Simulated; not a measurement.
Rock-salt RbCl

Calculation: r²SCAN-D4 (PAW).

Numerical settings: plane-wave cutoff 500 eV, 8×8×8 k mesh, gaussian smearing 0.02 eV, scalar-relativistic PAW data made under PBE.

Cell (relaxed at this level):

```cif
data_ClRb
_chemical_formula_sum 'Rb1 Cl1'
_space_group_name_H-M_alt 'P 1'
_space_group_IT_number 1
_cell_length_a 4.65920
_cell_length_b 4.65920
_cell_length_c 4.65920
_cell_angle_alpha 60.000
_cell_angle_beta 60.000
_cell_angle_gamma 60.000
loop_
_space_group_symop_operation_xyz
  'x, y, z'
loop_
_atom_site_label
_atom_site_type_symbol
_atom_site_fract_x
_atom_site_fract_y
_atom_site_fract_z
_atom_site_occupancy
Rb1 Rb 0.00000 0.00000 0.00000 1
Cl1 Cl 0.50000 0.50000 0.50000 1
```

```
Property                        Value
--------  ---------------------------
band gap  5.59 eV (on the SCF k mesh)
```

Measured, for comparison: band gap 8.5 eV (temperature not stated, not corrected to a static lattice, our sources range from 8.29 to 8.50; as tabulated in Aguado et al. (1998), arXiv:cond-mat/9809176).

Spin–orbit coupling is not included.

Computed values are for the static lattice.
